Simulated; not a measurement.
For litharge PbO, PBE-D4 (PAW) gives:

lattice parameter a: 4.037 Å
c axis length: 4.954 Å
enthalpy of formation: -1.143 eV/atom

In the relaxed PBE-D4 structure an interatomic distance lies near a switch of the dispersion term, which can move the cell.

Q: What does r²SCAN+rVV10 (plane waves, PAW) give for the same quantities?

A: 
- lattice constant a: 3.979 Å (shrinks by 1.4 %)
- lattice parameter c: 5.011 Å (goes up by 1.2 %)
- formation enthalpy: -1.270 eV/atom (moves by -0.127 eV/atom)

For comparison: lattice constant a 3.975 Å (measured, room temperature, no zero-point or thermal correction, sources range from 3.964 to 3.975; as tabulated in Canepa et al. (2012), arXiv:1204.2842); lattice parameter c 5.023 Å (measured, room temperature, no zero-point or thermal correction, sources range from 4.995 to 5.023; as tabulated in Canepa et al. (2012), arXiv:1204.2842); formation enthalpy -1.137 eV/atom (measured, 298 K, not corrected to a static lattice; as tabulated in Friedrich et al. (2018), arXiv:1811.08952).

Changes are worked out from the printed values.

Unless a cell is named, each level is at its own relaxed cell (PBE-D4 20.18, r²SCAN+rVV10 19.83 Å³/atom).

Levels without +SOC leave out spin–orbit coupling, which shifts energies and cells of such heavy elements.

The program's density-functional and Hartree–Fock values are scalar-relativistic unless marked +SOC, with PAW data made under PBE.
